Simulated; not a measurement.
**B₂H (doublet): one geometry, many settings at distance B1–H3 = 0.953 Å**

Aim: run B₂H (doublet) at one geometry under a spread of methods and options, and see what each costs and gives.

The runs use an electronic-structure code, Gaussian basis; the settings change from run to run.

22 further runs of the same task are left out: 1 for a known fault of the program, 14 that didn't finish, 7 set aside as unsound or not needed.

## (1) The geometry

The geometry derives from a PBE0/def2-TZVP stationary point (not a proven minimum). One bond is set to the value named and the two fragments are kept rigid.

3 atoms, charge 0, spin multiplicity 2.

Atoms are counted from 1 here; the program's logs count them from 0.

Bond lengths: B1–B2 1.523 Å, B1–H3 0.953 Å. Angles: B2–B1–H3 180.0°.

## (2) BCCD on UHF/def2-SVP

File in.yaml:

```yaml
crystal:
  periodic: [false, false, false]
  atoms:
    - {symbol: B, position_ang: [0.000000, 0.000000, 0.189904]}
    - {symbol: B, position_ang: [0.000000, 0.000000, -1.332808]}
    - {symbol: H, position_ang: [0.000000, 0.000000, 1.142904]}
basis:
  gaussian: {orbitals: def2-SVP}
magnetization: {spin_polarized: true, initial_magnetization: 1}
correlation: {method: bccd, electrons: valence, diis_vectors: 2}
scf: {lower_state_search: full}
```

Run with:

```bash
dft run in.yaml --threads 1 --pin off --events-out ev --progress --plain --max-ram 2393MiB
```

Log:

```text
Functional definition: HF
  name "HF"
  cite "Fock, Z. Phys. 61, 126 (1930) doi:10.1007/BF01340294"
  parent pbe
  exchange = exact_x
  correlation = 0
339 factors; integrals over basis functions are off by at most 1.3e-3 eV
mean field evaluation 1: about -1349.7575 eV, gradient 8.5e0 eV
mean field evaluation 2: about -1349.7586 eV, gradient 8.5e0 eV
mean field evaluation 4: about -1350.5270 eV, gradient 7.5e-1 eV
mean field evaluation 8: about -1350.5444 eV, gradient 2.5e-2 eV
mean field evaluation 16: about -1350.6126 eV, gradient 6.1e-1 eV
mean field evaluation 32: about -1350.8113 eV, gradient 7.2e-1 eV
mean field evaluation 64: about -1351.0892 eV, gradient 1.0e-6 eV
mean field evaluation 96: about -1349.1184 eV, gradient 9.1e-1 eV
mean field evaluation 128: about -1351.7932 eV, gradient 3.2e-2 eV
mean field evaluation 160: about -1351.9303 eV, gradient 2.0e-6 eV
mean field evaluation 192: about -1351.0895 eV, gradient 1.1e-2 eV
mean field evaluation 224: about -1351.9307 eV, gradient 2.7e-4 eV
mean field evaluation 256: about -1350.5319 eV, gradient 6.8e-1 eV
mean field evaluation 288: about -1344.1184 eV, gradient 6.7e-2 eV
mean field evaluation 320: about -1351.9301 eV, gradient 6.7e-2 eV
mean field evaluation 352: about -1349.0221 eV, gradient 5.1e-1 eV
mean field evaluation 384: about -1349.0977 eV, gradient 1.2e0 eV
mean field evaluation 416: about -1351.0892 eV, gradient 4.4e-4 eV
mean field evaluation 448: about -1350.5444 eV, gradient 1.9e-3 eV
mean field evaluation 480: about -1349.1778 eV, gradient 5.5e-2 eV
mean field evaluation 512: about -1348.9697 eV, gradient 2.2e-1 eV
mean field evaluation 544: about -1351.8254 eV, gradient 1.4e0 eV
mean field evaluation 576: about -1351.7933 eV, gradient 1.5e-4 eV
mean field evaluation 608: about -1351.0892 eV, gradient 2.0e-2 eV
mean field evaluation 640: about -1348.9714 eV, gradient 2.5e-1 eV
mean field evaluation 672: about -1348.9568 eV, gradient 2.3e-1 eV
mean field evaluation 704: about -1348.9623 eV, gradient 2.4e0 eV
mean field evaluation 736: about -1348.9710 eV, gradient 2.5e-1 eV
mean field evaluation 768: about -1348.9618 eV, gradient 2.1e-1 eV
mean field evaluation 800: about -1348.9377 eV, gradient 4.8e-1 eV
mean field evaluation 832: about -1351.7910 eV, gradient 2.4e-2 eV
mean field -1351.93028154 eV, -49.6825214755 hartree, gradient 1.6e-6 eV, S^2 1.756925; 23 other end points of the search recorded, 0 dependent functions left out
determinant -1351.93028154 eV, -49.6825214755 hartree, with singles and doubles -1355.49297805 eV, -49.8134481570 hartree
determinant -1351.79325261 eV, -49.6774857549 hartree, with singles and doubles -1355.46297159 eV, -49.8123454402 hartree
determinant -1351.08918932 eV, -49.6516119063 hartree, with singles and doubles -1354.86157781 eV, -49.7902446264 hartree
determinant -1350.54439893 eV, -49.6315912288 hartree, with singles and doubles -1354.48550183 eV, -49.7764240890 hartree
determinant -1349.17796863 eV, -49.5813758414 hartree, with singles and doubles -1353.51596541 eV, -49.7407942827 hartree
determinant -1351.93028154 eV, -49.6825214755 hartree, with singles and doubles -1355.55213058 eV, -49.8156219726 hartree
determinant -1351.79325261 eV, -49.6774857549 hartree, with singles and doubles -1355.53630061 eV, -49.8150402320 hartree
2 core orbitals not correlated: weight in the atoms' cores, before any rotation towards them, 1.000 or more for the frozen orbitals, at most 0.000 for the correlated occupied ones
reference -1351.93028154 eV, -49.6825214755 hartree; 4, 3 occupied and 27, 28 virtual orbitals, 339 factors
second order -2.71299801 eV of doubles, -0.00000000 eV of singles
cycle   1  -3.62787944 eV  change   -6.0e-3 eV  update   8.4e-3
cycle   2  -3.62379563 eV  change    4.1e-3 eV  update   4.8e-3
cycle   3  -3.62384366 eV  change   -4.8e-5 eV  update   3.0e-3
cycle   4  -3.62555660 eV  change   -1.7e-3 eV  update   1.4e-3
cycle   5  -3.62637914 eV  change   -8.2e-4 eV  update   7.0e-4
cycle   6  -3.62692012 eV  change   -5.4e-4 eV  update   5.0e-4
cycle   7  -3.62748313 eV  change   -5.6e-4 eV  update   4.0e-4
cycle   8  -3.62807272 eV  change   -5.9e-4 eV  update   3.0e-4
cycle   9  -3.62837664 eV  change   -3.0e-4 eV  update   2.1e-4
cycle  10  -3.62863215 eV  change   -2.6e-4 eV  update   1.4e-4
cycle  11  -3.62874687 eV  change   -1.1e-4 eV  update   9.2e-5
cycle  12  -3.62883172 eV  change   -8.5e-5 eV  update   6.6e-5
cycle  13  -3.62889832 eV  change   -6.7e-5 eV  update   4.9e-5
cycle  14  -3.62894135 eV  change   -4.3e-5 eV  update   3.6e-5
cycle  15  -3.62899168 eV  change   -5.0e-5 eV  update   2.8e-5
cycle  16  -3.62902118 eV  change   -2.9e-5 eV  update   1.8e-5
cycle  17  -3.62903318 eV  change   -1.2e-5 eV  update   1.2e-5
cycle  18  -3.62903794 eV  change   -4.8e-6 eV  update   8.3e-6
cycle  19  -3.62903692 eV  change    1.0e-6 eV  update   5.9e-6
cycle  20  -3.62903349 eV  change    3.4e-6 eV  update   4.9e-6
cycle  21  -3.62902782 eV  change    5.7e-6 eV  update   4.2e-6
cycle  22  -3.62902076 eV  change    7.1e-6 eV  update   3.4e-6
cycle  23  -3.62901335 eV  change    7.4e-6 eV  update   2.6e-6
cycle  24  -3.62900618 eV  change    7.2e-6 eV  update   1.9e-6
cycle  25  -3.62900407 eV  change    2.1e-6 eV  update   1.2e-6
WARN: the results are in doubt because among natural orbitals full CI differs from the method by +0.851 eV
Total energy: -1355.55928561 eV, -49.8158849151 hartree
In doubt: among natural orbitals full CI differs from the method by +0.851 eV
```

It took 3.4 s on 1 thread of Arm Neoverse V1, shared host.

From the report: ⟨S²⟩ of the determinant 1.757 (pure doublet: 0.75); correlation -3.6290 eV; largest double amplitude 0.26. The determinant is far from a pure spin state, so its energy mixes those of several spin states (harmless only where they are near-degenerate, as at dissociation). The program marks this result as in doubt; its last lines say why.

## (3) HF/def2-SVPD

Edit in.yaml of step 2 so:

```diff
@@ -7,5 +7,5 @@
 basis:
-  gaussian: {orbitals: def2-SVP}
+  gaussian: {orbitals: def2-SVPD}
 magnetization: {spin_polarized: true, initial_magnetization: 1}
-correlation: {method: bccd, electrons: valence, diis_vectors: 2}
-scf: {lower_state_search: full}
+hamiltonian: {xc: hf}
+output: {orbitals: {seedname: orbitals}}
```

Same command.

Log:

```text
Functional definition: HF
  name "HF"
  cite "Fock, Z. Phys. 61, 126 (1930) doi:10.1007/BF01340294"
  parent pbe
  exchange = exact_x
  correlation = 0
484 factors; their error is unknown
mean field evaluation 1: about -1349.7766 eV, gradient 8.6e0 eV
mean field evaluation 2: about -1350.4802 eV, gradient 2.6e0 eV
mean field evaluation 4: about -1350.5833 eV, gradient 3.6e-1 eV
mean field evaluation 8: about -1350.5993 eV, gradient 6.3e-2 eV
mean field evaluation 16: about -1351.5199 eV, gradient 1.9e0 eV
mean field evaluation 32: about -1351.8123 eV, gradient 1.2e0 eV
mean field evaluation 64: about -1351.9947 eV, gradient 8.4e-4 eV
mean field evaluation 96: about -1351.7271 eV, gradient 2.8e0 eV
mean field evaluation 128: about -1351.0624 eV, gradient 9.3e-1 eV
mean field evaluation 160: about -1350.5993 eV, gradient 1.0e-2 eV
mean field -1351.99466966 eV, -49.6848876953 hartree, gradient 6.3e-6 eV, S^2 1.760773; 8 other end points of the search recorded, 0 dependent functions left out
reference -1351.99466966 eV, -49.6848876953 hartree; 6, 5 occupied and 42, 43 virtual orbitals, 484 factors
Total energy: -1351.99466966 eV, -49.6848876953 hartree
```

It took 0.63 s on 1 thread of Arm Neoverse V1, shared host.

From the report: ⟨S²⟩ of the determinant 1.761 (pure doublet: 0.75). The determinant is far from a pure spin state, so its energy mixes those of several spin states (harmless only where they are near-degenerate, as at dissociation).

## (4) MP2 on UHF/6-31G

Edit in.yaml of step 3 so:

```diff
@@ -7,5 +7,5 @@
 basis:
-  gaussian: {orbitals: def2-SVPD}
+  gaussian: {orbitals: 6-31G}
 magnetization: {spin_polarized: true, initial_magnetization: 1}
-hamiltonian: {xc: hf}
-output: {orbitals: {seedname: orbitals}}
+correlation: {method: mp2, electrons: all}
+scf: {lower_state_search: full}
```

Launched as before.

Log:

```text
Functional definition: HF
  name "HF"
  cite "Fock, Z. Phys. 61, 126 (1930) doi:10.1007/BF01340294"
  parent pbe
  exchange = exact_x
  correlation = 0
284 factors; integrals over basis functions are off by at most 1.3e-4 eV
mean field evaluation 1: about -1350.4375 eV, gradient 7.9e0 eV
mean field evaluation 2: about -1350.4401 eV, gradient 7.9e0 eV
mean field evaluation 4: about -1351.1406 eV, gradient 9.2e-1 eV
mean field evaluation 8: about -1351.1688 eV, gradient 2.7e-4 eV
mean field evaluation 16: about -1352.1440 eV, gradient 1.5e0 eV
mean field evaluation 32: about -1352.2332 eV, gradient 2.7e-1 eV
mean field evaluation 64: about -1351.9934 eV, gradient 7.4e-1 eV
mean field evaluation 96: about -1349.8963 eV, gradient 9.9e-4 eV
mean field evaluation 128: about -1349.8961 eV, gradient 6.7e-2 eV
mean field evaluation 160: about -1352.3591 eV, gradient 1.1e0 eV
mean field evaluation 192: about -1352.6052 eV, gradient 1.7e-1 eV
mean field evaluation 224: about -1351.1688 eV, gradient 1.4e-3 eV
mean field evaluation 256: about -1351.1679 eV, gradient 1.6e-1 eV
mean field -1352.60461642 eV, -49.7073028250 hartree, gradient 1.6e-6 eV, S^2 1.751409; 23 other end points of the search recorded, 0 dependent functions left out
reference -1352.60461642 eV, -49.7073028250 hartree; 6, 5 occupied and 14, 15 virtual orbitals, 284 factors
second order -1.69825168 eV of doubles, -0.00000000 eV of singles
Total energy: -1354.30286810 eV, -49.7697124232 hartree
```

Run time: 0.42 s. Hardware: 1 thread of Arm Neoverse V1, shared host.

From the report: ⟨S²⟩ of the determinant 1.751 (pure doublet: 0.75). The determinant is far from a pure spin state, so its energy mixes those of several spin states (harmless only where they are near-degenerate, as at dissociation).

## (5) MRCISD+Q(relaxed)(3,4)/6-31G

File in.yaml:

```yaml
crystal:
  periodic: [false, false, false]
  atoms:
    - {symbol: B, position_ang: [0.000000, 0.000000, 0.189904]}
    - {symbol: B, position_ang: [0.000000, 0.000000, -1.332808]}
    - {symbol: H, position_ang: [0.000000, 0.000000, 1.142904]}
basis:
  gaussian: {orbitals: 6-31G}
magnetization: {spin_polarized: false, initial_magnetization: 1}
correlation: {method: fic_mrcisd_q_relaxed, electrons: outside_noble_gas, active_space: {window: {electrons: 3, orbitals: 4}}}
accuracy: high
```

The command is unchanged.

Log:

```text
Functional definition: HF
  name "HF"
  cite "Fock, Z. Phys. 61, 126 (1930) doi:10.1007/BF01340294"
  parent pbe
  exchange = exact_x
  correlation = 0
452 factors; integrals over basis functions are off by at most 3.2e-9 eV
mean field evaluation 1: about -1350.4254 eV, gradient 1.1e1 eV
mean field evaluation 2: about -1350.4276 eV, gradient 1.1e1 eV
mean field evaluation 4: about -1351.1227 eV, gradient 9.7e-1 eV
mean field evaluation 8: about -1351.1369 eV, gradient 5.3e-5 eV
mean field evaluation 16: about -1349.6519 eV, gradient 8.6e-2 eV
mean field evaluation 32: about -1349.6520 eV, gradient 2.6e-8 eV
mean field evaluation 64: about -1342.1493 eV, gradient 1.7e1 eV
mean field evaluation 96: about -1349.7675 eV, gradient 1.7e0 eV
mean field evaluation 128: about -1351.1192 eV, gradient 9.7e-1 eV
mean field -1351.60910695 eV, -49.6707185267 hartree, gradient 2.0e-8 eV, S^2 0.750000; 7 other end points of the search recorded, 0 dependent functions left out
reference -1351.60910695 eV, -49.6707185267 hartree; 6, 5 occupied and 14, 15 virtual orbitals, 452 factors
state -1352.53850099 eV, -49.7048731277 hartree
contracted CI cycle   1: correlation 0.00000000 eV, 0.0000000000 hartree, residual 9.58e0 eV
contracted CI cycle   2: correlation -1.80755233 eV, -0.0664263231 hartree, residual 1.60e0 eV
contracted CI cycle   3: correlation -1.87387009 eV, -0.0688634556 hartree, residual 6.89e-1 eV
contracted CI cycle   4: correlation -1.89105863 eV, -0.0694951229 hartree, residual 4.15e-1 eV
contracted CI cycle   5: correlation -1.89613587 eV, -0.0696817080 hartree, residual 1.77e-1 eV
contracted CI cycle   6: correlation -1.89847009 eV, -0.0697674889 hartree, residual 1.70e-1 eV
contracted CI cycle   7: correlation -1.89984451 eV, -0.0698179980 hartree, residual 1.03e-1 eV
contracted CI cycle   8: correlation -1.90021839 eV, -0.0698317377 hartree, residual 4.30e-2 eV
contracted CI cycle   9: correlation -1.90026987 eV, -0.0698336297 hartree, residual 1.84e-2 eV
contracted CI cycle  10: correlation -1.90027885 eV, -0.0698339597 hartree, residual 5.90e-3 eV
contracted CI cycle  11: correlation -1.90027979 eV, -0.0698339943 hartree, residual 2.41e-3 eV
contracted CI cycle  12: correlation -1.90027993 eV, -0.0698339993 hartree, residual 9.94e-4 eV
contracted CI cycle  13: correlation -1.90027996 eV, -0.0698340004 hartree, residual 4.21e-4 eV
contracted CI cycle  14: correlation -1.90027996 eV, -0.0698340006 hartree, residual 1.62e-4 eV
contracted CI cycle  15: correlation -1.90027996 eV, -0.0698340006 hartree, residual 5.18e-5 eV
contracted CI cycle  16: correlation -1.90027996 eV, -0.0698340006 hartree, residual 1.84e-5 eV
contracted CI cycle  17: correlation -1.90027996 eV, -0.0698340006 hartree, residual 9.13e-6 eV
contracted CI cycle  18: correlation -1.90027996 eV, -0.0698340006 hartree, residual 6.95e-6 eV
contracted CI cycle  19: correlation -1.90027996 eV, -0.0698340006 hartree, residual 4.08e-6 eV
contracted CI cycle  20: correlation -1.90027996 eV, -0.0698340006 hartree, residual 2.84e-6 eV
contracted CI cycle  21: correlation -1.90027996 eV, -0.0698340006 hartree, residual 1.10e-6 eV
contracted CI cycle  22: correlation -1.90027996 eV, -0.0698340006 hartree, residual 3.58e-7 eV
state -1352.53850099 eV, -49.7048731277 hartree; corrected -1354.54084973 eV, -49.7784580868 hartree
state -1352.48137172 eV, -49.7027736658 hartree
contracted CI cycle   1: correlation -0.00000000 eV, -0.0000000000 hartree, residual 9.48e0 eV
contracted CI cycle   2: correlation -1.77355280 eV, -0.0651768633 hartree, residual 1.81e0 eV
contracted CI cycle   3: correlation -1.84765516 eV, -0.0679000746 hartree, residual 7.31e-1 eV
contracted CI cycle   4: correlation -1.86354011 eV, -0.0684838359 hartree, residual 3.27e-1 eV
contracted CI cycle   5: correlation -1.86747628 eV, -0.0686284874 hartree, residual 1.96e-1 eV
contracted CI cycle   6: correlation -1.86933450 eV, -0.0686967757 hartree, residual 1.70e-1 eV
contracted CI cycle   7: correlation -1.87136647 eV, -0.0687714492 hartree, residual 1.84e-1 eV
contracted CI cycle   8: correlation -1.87318851 eV, -0.0688384079 hartree, residual 1.55e-1 eV
contracted CI cycle   9: correlation -1.87400323 eV, -0.0688683485 hartree, residual 8.93e-2 eV
contracted CI cycle  10: correlation -1.87424007 eV, -0.0688770523 hartree, residual 3.60e-2 eV
contracted CI cycle  11: correlation -1.87427892 eV, -0.0688784800 hartree, residual 1.28e-2 eV
contracted CI cycle  12: correlation -1.87428424 eV, -0.0688786752 hartree, residual 5.00e-3 eV
contracted CI cycle  13: correlation -1.87428496 eV, -0.0688787019 hartree, residual 2.04e-3 eV
contracted CI cycle  14: correlation -1.87428509 eV, -0.0688787065 hartree, residual 1.05e-3 eV
contracted CI cycle  15: correlation -1.87428513 eV, -0.0688787080 hartree, residual 6.80e-4 eV
contracted CI cycle  16: correlation -1.87428514 eV, -0.0688787086 hartree, residual 3.62e-4 eV
contracted CI cycle  17: correlation -1.87428515 eV, -0.0688787088 hartree, residual 1.30e-4 eV
contracted CI cycle  18: correlation -1.87428515 eV, -0.0688787088 hartree, residual 4.36e-5 eV
contracted CI cycle  19: correlation -1.87428515 eV, -0.0688787088 hartree, residual 2.01e-5 eV
contracted CI cycle  20: correlation -1.87428515 eV, -0.0688787088 hartree, residual 1.61e-5 eV
contracted CI cycle  21: correlation -1.87428515 eV, -0.0688787088 hartree, residual 1.92e-5 eV
contracted CI cycle  22: correlation -1.87428515 eV, -0.0688787088 hartree, residual 1.60e-5 eV
contracted CI cycle  23: correlation -1.87428515 eV, -0.0688787088 hartree, residual 7.54e-6 eV
contracted CI cycle  24: correlation -1.87428515 eV, -0.0688787088 hartree, residual 3.01e-6 eV
contracted CI cycle  25: correlation -1.87428515 eV, -0.0688787088 hartree, residual 1.33e-6 eV
contracted CI cycle  26: correlation -1.87428515 eV, -0.0688787088 hartree, residual 6.78e-7 eV
state -1352.48137172 eV, -49.7027736658 hartree; corrected -1354.46437982 eV, -49.7756478693 hartree
state -1352.53850099 eV, -49.7048731277 hartree; corrected -1354.54084973 eV, -49.7784580868 hartree
1 active orbitals were swapped for others, from the solution at -1352.48137172 eV, -49.7027736658 hartree to that at -1352.53850099 eV, -49.7048731277 hartree; typed "places" are swapped only where nearly empty or full, and so, without "given_window_search", are "orbital_numbers", "shells" and a window whose orbitals a file names under [Active]
Total energy: -1354.54084973 eV, -49.7784580868 hartree
```

Wall time 1.4 s (1 thread of Arm Neoverse V1, shared host).

From the report: 6 determinants; active occupations 1.65, 1.00, 0.25, 0.10.

## (6) MRCISD+Q(1,8)/6-31G

Edit in.yaml of step 5 so:

```diff
@@ -9,3 +9,2 @@
 magnetization: {spin_polarized: false, initial_magnetization: 1}
-correlation: {method: fic_mrcisd_q_relaxed, electrons: outside_noble_gas, active_space: {window: {electrons: 3, orbitals: 4}}}
-accuracy: high
+correlation: {method: fic_mrcisd_q, electrons: outside_noble_gas, active_space: {window: {electrons: 1, orbitals: 8}, states: [{multiplicity: 2, weights: [1, 1]}], root: 1}}
```

Same command.

Log:

```text
Functional definition: HF
  name "HF"
  cite "Fock, Z. Phys. 61, 126 (1930) doi:10.1007/BF01340294"
  parent pbe
  exchange = exact_x
  correlation = 0
434 factors; integrals over basis functions are off by at most 1.4e-7 eV
mean field evaluation 1: about -1350.4254 eV, gradient 1.1e1 eV
mean field evaluation 2: about -1350.4276 eV, gradient 1.1e1 eV
mean field evaluation 4: about -1351.1227 eV, gradient 9.7e-1 eV
mean field evaluation 8: about -1351.1369 eV, gradient 5.3e-5 eV
mean field evaluation 16: about -1349.6519 eV, gradient 8.6e-2 eV
mean field evaluation 32: about -1349.4112 eV, gradient 5.9e0 eV
mean field evaluation 64: about -1349.6520 eV, gradient 3.6e-5 eV
mean field evaluation 96: about -1341.6041 eV, gradient 1.1e1 eV
mean field -1351.60910693 eV, -49.6707185262 hartree, gradient 3.3e-6 eV, S^2 0.750000; 7 other end points of the search recorded, 0 dependent functions left out
reference -1351.60910693 eV, -49.6707185262 hartree; 6, 5 occupied and 14, 15 virtual orbitals, 434 factors
state -1351.13691620 eV, -49.6533658368 hartree
state -1351.13691620 eV, -49.6533658368 hartree
contracted CI cycle   1: correlation 0.00000000 eV, 0.0000000000 hartree, residual 1.01e1 eV
contracted CI cycle   2: correlation -2.18877289 eV, -0.0804359203 hartree, residual 2.21e0 eV
contracted CI cycle   3: correlation -2.38455449 eV, -0.0876307611 hartree, residual 9.55e-1 eV
contracted CI cycle   4: correlation -2.42258421 eV, -0.0890283275 hartree, residual 4.98e-1 eV
contracted CI cycle   5: correlation -2.43394109 eV, -0.0894456853 hartree, residual 3.48e-1 eV
contracted CI cycle   6: correlation -2.43939405 eV, -0.0896460778 hartree, residual 2.44e-1 eV
contracted CI cycle   7: correlation -2.44162407 eV, -0.0897280296 hartree, residual 1.42e-1 eV
contracted CI cycle   8: correlation -2.44243693 eV, -0.0897579016 hartree, residual 7.56e-2 eV
contracted CI cycle   9: correlation -2.44261661 eV, -0.0897645048 hartree, residual 2.79e-2 eV
contracted CI cycle  10: correlation -2.44264137 eV, -0.0897654146 hartree, residual 1.10e-2 eV
contracted CI cycle  11: correlation -2.44264493 eV, -0.0897655455 hartree, residual 4.26e-3 eV
contracted CI cycle  12: correlation -2.44264543 eV, -0.0897655637 hartree, residual 1.79e-3 eV
contracted CI cycle  13: correlation -2.44264551 eV, -0.0897655668 hartree, residual 7.18e-4 eV
contracted CI cycle   1: correlation 0.00000000 eV, 0.0000000000 hartree, residual 1.01e1 eV
contracted CI cycle   2: correlation -2.18799422 eV, -0.0804073045 hartree, residual 2.22e0 eV
contracted CI cycle   3: correlation -2.38495763 eV, -0.0876455762 hartree, residual 9.57e-1 eV
contracted CI cycle   4: correlation -2.42254219 eV, -0.0890267833 hartree, residual 4.97e-1 eV
contracted CI cycle   5: correlation -2.43464002 eV, -0.0894713704 hartree, residual 3.48e-1 eV
contracted CI cycle   6: correlation -2.44036974 eV, -0.0896819339 hartree, residual 2.35e-1 eV
contracted CI cycle   7: correlation -2.44243357 eV, -0.0897577783 hartree, residual 1.45e-1 eV
contracted CI cycle   8: correlation -2.44315921 eV, -0.0897844448 hartree, residual 7.36e-2 eV
contracted CI cycle   9: correlation -2.44330144 eV, -0.0897896718 hartree, residual 2.86e-2 eV
contracted CI cycle  10: correlation -2.44332248 eV, -0.0897904451 hartree, residual 1.04e-2 eV
contracted CI cycle  11: correlation -2.44332547 eV, -0.0897905550 hartree, residual 3.93e-3 eV
contracted CI cycle  12: correlation -2.44332591 eV, -0.0897905709 hartree, residual 1.56e-3 eV
contracted CI cycle  13: correlation -2.44332598 eV, -0.0897905735 hartree, residual 6.09e-4 eV
state -1351.13691620 eV, -49.6533658368 hartree; corrected -1353.83743660 eV, -49.7526081310 hartree
state -1351.13691620 eV, -49.6533658368 hartree; corrected -1353.83743660 eV, -49.7526081310 hartree
WARN: 6 active orbitals are nearly empty or full. The corrections depend on them more than the energy does, and are more stable in an active space without them
Total energy: -1353.83743660 eV, -49.7526081310 hartree
```

It took 2.2 s on 1 thread of Arm Neoverse V1, shared host.

From the report: 2 determinants; active occupations (of the averaged states) 0.50, 0.50, 0.00, 0.00, 0.00, 0.00, 0.00, 0.00. The report marks this result as in doubt.

(Continued in part 2 of 2.)
